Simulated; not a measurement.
Ge:
```xyz
2
Lattice="0.0000 2.8107 2.8107 2.8107 0.0000 2.8107 2.8107 2.8107 0.0000" Properties=species:S:1:pos:R:3 pbc="T T T"
Ge     0.0000     0.0000     0.0000
Ge     1.4053     1.4053     1.4053
```

Relaxed with LDA. Special points in fractions of this cell's reciprocal vectors: Γ (0.000, 0.000, 0.000); X (0.500, 0.000, 0.500); U (0.625, 0.250, 0.625); K (0.375, 0.375, 0.750); L (0.500, 0.500, 0.500); W (0.500, 0.250, 0.750).

Problem. List the band energies nearest the Fermi level at these points for LDA in a plane-wave PAW code.

Solution. In eV from the Fermi level; about four levels below and three above (degenerate sets whole), none deeper than 8.9 eV; points with the same levels are listed once.

| k | below | above |
|---|---|---|
| Γ | -0.03 -0.02 -0.02 -0.02 | 2.52 2.52 2.52 |
| X | -3.16 -3.16 | 0.62 0.62 9.54 9.54 |
| U | -8.43 -4.47 -2.71 | 1.04 4.03 7.19 |
| L | -7.75 -1.45 -1.45 | 0.09 3.71 3.71 |
| W | -4.03 -4.03 | 4.30 4.30 4.64 4.64 |

Space group Fd-3m (diamond). The cell was relaxed with LDA under the symmetry of its start; of distortions, only those at the zone centre were tested. The measured gap is 0.79 eV (static lattice; measured zero-point renormalisation of 52 meV added back; as given in Anna Miglio, Véronique Brousseau-Couture, Emile Godbout et al., npj Computational Materials (2020), arXiv:2011.12765), which this level misses. The Fermi level of a semimetal is unsure by some 0.05 eV on such meshes. Spin–orbit coupling is left out wherever it is not named.

Potentials: the earlier of the program's two PAW sets. The files were generated under PBE; for other functionals the program regenerates the frozen cores, and for LDA and PBEsol the local potential too.
